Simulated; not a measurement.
# AlSiH (triplet): the correlation ladder at scale of all distances = 1.000, 6-31G, part 2 of 2

Gaussian basis; 6-31G, core rule «outside noble gas», up to 10 orbitals frozen. The steps go on from the part before.

## (12) CASSCF and MRCISD+Q, 4 electrons in 4 orbitals

in.yaml reads:

```yaml
crystal:
  periodic: [false, false, false]
  atoms:
    - {symbol: Si, position_ang: [0.000000, 0.000000, 2.088600]}
    - {symbol: Al, position_ang: [0.000000, 0.000000, -0.244867]}
    - {symbol: H, position_ang: [0.000000, 0.000000, -1.843733]}
basis:
  gaussian: {orbitals: 6-31G}
magnetization: {spin_polarized: false, initial_magnetization: 2}
correlation: {method: fic_mrcisd_q, electrons: outside_noble_gas, active_space: {window: {electrons: 4, orbitals: 4}}}
```

Launch:

```sh
> dft run in.yaml --threads 1 --pin off --events-out ev --progress --plain --max-ram 2393MiB
```

What it wrote, cut to the lines that bear on the results:

```text
Functional definition: HF
  name "HF"
  cite "Fock, Z. Phys. 61, 126 (1930) doi:10.1007/BF01340294"
  parent pbe
[...]
310 factors; integrals over basis functions are off by at most 1.4e-4 eV
[...]
mean field -14456.99600605 eV, -531.2848039183 hartree, gradient 2.3e-6 eV, S^2 2.000000; 2 other end points of the search recorded, 0 dependent functions left out
reference -14456.99600605 eV, -531.2848039183 hartree; 15, 13 occupied and 13, 15 virtual orbitals, 310 factors
state -14457.42756329 eV, -531.3006633545 hartree
contracted CI cycle   1: correlation 0.00000000 eV, 0.0000000000 hartree, residual 6.96e0 eV
contracted CI cycle   2: correlation -1.68045059 eV, -0.0617554203 hartree, residual 1.61e0 eV
contracted CI cycle   3: correlation -1.78532280 eV, -0.0656094026 hartree, residual 8.20e-1 eV
[...]
contracted CI cycle   2: correlation -1.82185550 eV, -0.0669519546 hartree, residual 1.74e0 eV
contracted CI cycle   3: correlation -1.95161969 eV, -0.0717207006 hartree, residual 6.15e-1 eV
contracted CI cycle   4: correlation -1.96694893 eV, -0.0722840400 hartree, residual 2.04e-1 eV
contracted CI cycle   5: correlation -1.96859319 eV, -0.0723444654 hartree, residual 7.16e-2 eV
contracted CI cycle   6: correlation -1.96877025 eV, -0.0723509720 hartree, residual 2.45e-2 eV
contracted CI cycle   7: correlation -1.96879248 eV, -0.0723517891 hartree, residual 8.42e-3 eV
contracted CI cycle   8: correlation -1.96879525 eV, -0.0723518910 hartree, residual 3.32e-3 eV
contracted CI cycle   9: correlation -1.96879566 eV, -0.0723519061 hartree, residual 1.31e-3 eV
state -14457.24815152 eV, -531.2940700935 hartree; corrected -14459.39953977 eV, -531.3731321534 hartree
state -14457.42756329 eV, -531.3006633545 hartree; corrected -14459.40136230 eV, -531.3731991302 hartree
Total energy: -14459.40136230 eV, -531.3731991302 hartree
```

Wall time 1.1 s (1 thread of Arm Neoverse V1, shared host).

From the report: 10 determinants; active occupations 1.97, 1.00, 1.00, 0.03.

## (13) CASSCF and NEVPT2, 4 electrons in 4 orbitals

Changes to in.yaml since step 12:

```diff
@@ -9,2 +9,2 @@
 magnetization: {spin_polarized: false, initial_magnetization: 2}
-correlation: {method: fic_mrcisd_q, electrons: outside_noble_gas, active_space: {window: {electrons: 4, orbitals: 4}}}
+correlation: {method: sc_nevpt2, electrons: outside_noble_gas, active_space: {window: {electrons: 4, orbitals: 4}}}
```

Launched as before.

What it wrote, cut to the lines that bear on the results:

```text
Functional definition: HF
  name "HF"
  cite "Fock, Z. Phys. 61, 126 (1930) doi:10.1007/BF01340294"
  parent pbe
[...]
310 factors; integrals over basis functions are off by at most 1.4e-4 eV
[...]
mean field -14456.99600605 eV, -531.2848039183 hartree, gradient 2.3e-6 eV, S^2 2.000000; 2 other end points of the search recorded, 0 dependent functions left out
reference -14456.99600605 eV, -531.2848039183 hartree; 15, 13 occupied and 13, 15 virtual orbitals, 310 factors
state -14457.42756329 eV, -531.3006633545 hartree
state -14457.42756329 eV, -531.3006633545 hartree; corrected -14458.69330878 eV, -531.3471786434 hartree
state -14457.24815152 eV, -531.2940700935 hartree
state -14457.24815152 eV, -531.2940700935 hartree; corrected -14458.71409017 eV, -531.3479423452 hartree
state -14457.24815152 eV, -531.2940700935 hartree; corrected -14458.71409017 eV, -531.3479423452 hartree
the orbitals are reached from a further start. From the first start the search ends at -14457.42755879 eV, -531.3006631893 hartree
WARN: the results are in doubt because another end's mean lies 0.179 eV lower, and its corrected mean 0.021 eV higher
Total energy: -14458.71409017 eV, -531.3479423452 hartree
In doubt: another end's mean lies 0.179 eV lower, and its corrected mean 0.021 eV higher
```

It took 0.75 s on 1 thread of Arm Neoverse V1, shared host.

From the report: 10 determinants; active occupations 1.97, 1.00, 1.00, 0.03. The program marks this result as in doubt; its last lines say why.

## (14) CASSCF and MRCISD+Q, 8 electrons in 9 orbitals

Changes to in.yaml since step 13:

```diff
@@ -9,2 +9,2 @@
 magnetization: {spin_polarized: false, initial_magnetization: 2}
-correlation: {method: sc_nevpt2, electrons: outside_noble_gas, active_space: {window: {electrons: 4, orbitals: 4}}}
+correlation: {method: fic_mrcisd_q, electrons: outside_noble_gas, active_space: {window: {electrons: 8, orbitals: 9}, shells: [{species: Al, l: s, shell: 3}, {species: Al, l: p, shell: 3}, {species: H, l: s, shell: 1}, {species: Si, l: s, shell: 3}, {species: Si, l: p, shell: 3}]}}
```

The command is unchanged.

What it wrote, cut to the lines that bear on the results:

```text
Functional definition: HF
  name "HF"
  cite "Fock, Z. Phys. 61, 126 (1930) doi:10.1007/BF01340294"
  parent pbe
[...]
541 factors; integrals over basis functions are off by at most 5.7e-8 eV
[...]
mean field -14456.99608097 eV, -531.2848066716 hartree, gradient 3.1e-6 eV, S^2 2.000000; 2 other end points of the search recorded, 0 dependent functions left out
reference -14456.99608097 eV, -531.2848066716 hartree; 15, 13 occupied and 13, 15 virtual orbitals, 541 factors
state -14458.72381049 eV, -531.3482995606 hartree
contracted CI cycle   1: correlation 0.00000000 eV, 0.0000000000 hartree, residual 4.58e0 eV
contracted CI cycle   2: correlation -0.62529961 eV, -0.0229793369 hartree, residual 1.06e0 eV
contracted CI cycle   3: correlation -0.65615570 eV, -0.0241132771 hartree, residual 2.56e-1 eV
contracted CI cycle   4: correlation -0.65783115 eV, -0.0241748487 hartree, residual 8.06e-2 eV
contracted CI cycle   5: correlation -0.65795742 eV, -0.0241794893 hartree, residual 2.08e-2 eV
contracted CI cycle   6: correlation -0.65796745 eV, -0.0241798577 hartree, residual 5.70e-3 eV
contracted CI cycle   7: correlation -0.65796821 eV, -0.0241798859 hartree, residual 1.60e-3 eV
contracted CI cycle   8: correlation -0.65796827 eV, -0.0241798879 hartree, residual 4.72e-4 eV
state -14458.72381049 eV, -531.3482995606 hartree; corrected -14459.39748050 eV, -531.3730564767 hartree
Total energy: -14459.39748050 eV, -531.3730564767 hartree
Checks for a lower state left out: starts, orbital_swaps
```

Wall time 4.2 s (1 thread of Arm Neoverse V1, shared host); peak memory 0.32 GiB.

From the report: 3,880 determinants; active occupations 1.98, 1.96, 1.93, 0.98, 0.98, 0.07, 0.04, 0.04, 0.02.

## (15) CASSCF and NEVPT2, 8 electrons in 9 orbitals

in.yaml reads:

```yaml
crystal:
  periodic: [false, false, false]
  atoms:
    - {symbol: Si, position_ang: [0.000000, 0.000000, 2.088600]}
    - {symbol: Al, position_ang: [0.000000, 0.000000, -0.244867]}
    - {symbol: H, position_ang: [0.000000, 0.000000, -1.843733]}
basis:
  gaussian: {orbitals: 6-31G}
magnetization: {spin_polarized: false, initial_magnetization: 2}
correlation: {method: sc_nevpt2, electrons: outside_noble_gas, active_space: {window: {electrons: 8, orbitals: 9}, shells: [{species: Al, l: s, shell: 3}, {species: Al, l: p, shell: 3}, {species: H, l: s, shell: 1}, {species: Si, l: s, shell: 3}, {species: Si, l: p, shell: 3}]}}
```

The command is unchanged.

What it wrote:

```text
Functional definition: HF
  name "HF"
  cite "Fock, Z. Phys. 61, 126 (1930) doi:10.1007/BF01340294"
  parent pbe
  exchange = exact_x
  correlation = 0
541 factors; integrals over basis functions are off by at most 5.7e-8 eV
mean field evaluation 1: about -14456.6600 eV, gradient 6.5e0 eV
mean field evaluation 2: about -14456.6630 eV, gradient 6.5e0 eV
mean field evaluation 4: about -14456.9928 eV, gradient 7.1e-1 eV
mean field evaluation 8: about -14456.9961 eV, gradient 7.2e-4 eV
mean field evaluation 16: about -14456.7597 eV, gradient 1.8e0 eV
mean field -14456.99608097 eV, -531.2848066716 hartree, gradient 3.1e-6 eV, S^2 2.000000; 2 other end points of the search recorded, 0 dependent functions left out
reference -14456.99608097 eV, -531.2848066716 hartree; 15, 13 occupied and 13, 15 virtual orbitals, 541 factors
state -14458.72381049 eV, -531.3482995606 hartree
state -14458.72381049 eV, -531.3482995606 hartree; corrected -14459.19148053 eV, -531.3654861176 hartree
Total energy: -14459.19148053 eV, -531.3654861176 hartree
Checks for a lower state left out: starts, orbital_swaps
```

Wall time 3 s (1 thread of Arm Neoverse V1, shared host).

From the report: 3,880 determinants; active occupations 1.98, 1.96, 1.93, 0.98, 0.98, 0.07, 0.04, 0.04, 0.02.

## (16) Full CI

in.yaml reads:

```yaml
crystal:
  periodic: [false, false, false]
  atoms:
    - {symbol: Si, position_ang: [0.000000, 0.000000, 2.088600]}
    - {symbol: Al, position_ang: [0.000000, 0.000000, -0.244867]}
    - {symbol: H, position_ang: [0.000000, 0.000000, -1.843733]}
basis:
  gaussian: {orbitals: 6-31G}
magnetization: {spin_polarized: false, initial_magnetization: 2}
correlation: {method: fci, electrons: outside_noble_gas}
```

Launched as before.

What it wrote:

```text
Functional definition: HF
  name "HF"
  cite "Fock, Z. Phys. 61, 126 (1930) doi:10.1007/BF01340294"
  parent pbe
  exchange = exact_x
  correlation = 0
541 factors; integrals over basis functions are off by at most 5.7e-8 eV
mean field evaluation 1: about -14456.6600 eV, gradient 6.5e0 eV
mean field evaluation 2: about -14456.6630 eV, gradient 6.5e0 eV
mean field evaluation 4: about -14456.9928 eV, gradient 7.1e-1 eV
mean field evaluation 8: about -14456.9961 eV, gradient 7.2e-4 eV
mean field evaluation 16: about -14456.7597 eV, gradient 1.8e0 eV
mean field -14456.99608097 eV, -531.2848066716 hartree, gradient 3.1e-6 eV, S^2 2.000000; 2 other end points of the search recorded, 0 dependent functions left out
mean field evaluation 32: about -14455.8266 eV, gradient 9.0e-2 eV
10 core orbitals not correlated: weight in the atoms' cores, before any rotation towards them, 1.000 or more for the frozen orbitals, at most 0.000 for the correlated occupied ones
reference -14456.99608097 eV, -531.2848066716 hartree; 5, 3 occupied and 13, 15 virtual orbitals, 541 factors
state -14459.40123119 eV, -531.3731943120 hartree
Total energy: -14459.40123119 eV, -531.3731943120 hartree
```

Wall time 18 s (1 thread of Arm Neoverse V1, shared host); peak memory 0.3 GiB.

From the report: 2,340,352 determinants, symmetry A2.

## (17) How many determinants matter

Natural occupations of the FCI state about the gap (report; correlated orbitals 1 to 10): 1.964, 1.956, 1.916, 0.977, 0.977, 0.070, 0.044, 0.044, 0.018, 0.009. The count of effectively unpaired electrons, Σ n²(2 − n)², is 2.07; a single determinant of this spin has 2.

## (18) All levels against the top one

The yardstick is full CI for this spin, exact in this basis with these frozen cores. Rows without a time come out of other runs: HF, MP2 and CCSD of CCSD(T), CCSDT of CCSDT(Q), CASSCF and MRCISD of the multireference runs.

Differences are taken before rounding.

```csv
method,energy from the lowest RHF (kJ/mol),from FCI (kJ/mol),time
RHF,0.0,+232.1,
UHF,-4.3,+227.8,
RMP2,-163.5,+68.6,
UMP2,-163.8,+68.2,
CISD,-211.4,+20.6,0.69 s
RCCSD,-221.5,+10.6,
UCCSD,-221.5,+10.5,
RCCSD(T),-228.6,+3.5,0.82 s
UCCSD(T),-228.6,+3.5,1.1 s
BCCD(T),-228.1,+4.0,0.9 s
RCCSDT,-231.4,+0.7,
UCCSDT,-231.4,+0.6,
CISDTQ,-231.5,+0.6,4.4 s
RCCSDT(Q),-231.9,+0.1,3 s
UCCSDT(Q),-232.0,+0.1,3.1 s
RCCSDTQ,-232.0,0.0,21 s
UCCSDTQ,-232.0,0.0,21 s
CASSCF pair,-41.6,+190.4,
MRCISD pair,-216.5,+15.5,
MRCISD+Q pair,-232.1,0.0,1.1 s
CASSCF valence,-166.7,+65.4,
NEVPT2 valence,-211.8,+20.2,3 s
MRCISD valence,-230.2,+1.9,
MRCISD+Q valence,-231.7,+0.4,4.2 s
FCI,-232.1,0,18 s
```

Among the levels timed on like hardware and quicker than the yardstick, those that no quicker one beats, quickest first: CISD (0.69 s, +20.6 kJ/mol); RCCSD(T) (0.82 s, +3.5 kJ/mol); UCCSD(T) (1.1 s, +3.5 kJ/mol); MRCISD+Q pair (1.1 s, 0.0 kJ/mol).

Not comparable, so not listed: CASSCF and NEVPT2, 4 electrons in 4 orbitals (they don't share determinant, frozen orbitals or solution with the rows shown, or repeat one).

## (19) What came out

This closing draws on all 2 parts.

| quantity | value |
| --- | --- |
| FCI below the RHF energy | -2.4052 eV |
| RMP2 from FCI | +68.6 kJ/mol |
| UMP2 from FCI | +68.2 kJ/mol |
| RCCSD from FCI | +10.6 kJ/mol |
| RCCSD(T) from FCI | +3.5 kJ/mol |
| UCCSD(T) from FCI | +3.5 kJ/mol |
| RCCSDT(Q) from FCI | +0.1 kJ/mol |
| UCCSDT(Q) from FCI | +0.1 kJ/mol |
| MRCISD+Q pair from FCI | 0.0 kJ/mol |
| NEVPT2 valence from FCI | +20.2 kJ/mol |
| MRCISD+Q valence from FCI | +0.4 kJ/mol |
| levels within 1 kcal/mol (43 meV) | RCCSD(T), UCCSD(T), BCCD(T), RCCSDT, UCCSDT, CISDTQ, RCCSDT(Q), UCCSDT(Q), RCCSDTQ, UCCSDTQ, MRCISD+Q pair, MRCISD valence, MRCISD+Q valence |
| T1 diagnostic | 0.034 |
| effectively unpaired electrons | 2.07 |

In words: RCCSD(T) lands +3.5 kJ/mol from the yardstick (1.5 % of the correlation energy). One determinant dominates. Of the multireference levels listed MRCISD+Q pair comes nearest in total energy (0.0 kJ/mol), which doesn't show that its space is the better one. These misses are within one basis, not against nature; the frozen cores of restricted and unrestricted runs differ, which can shift their rows.

For cost: MRCISD+Q pair gets within 0.0 kJ/mol in 1.1 s, where FCI took 18 s; the quickest level in the cost chart, CISD, takes 0.69 s and misses by 20.6 kJ/mol.
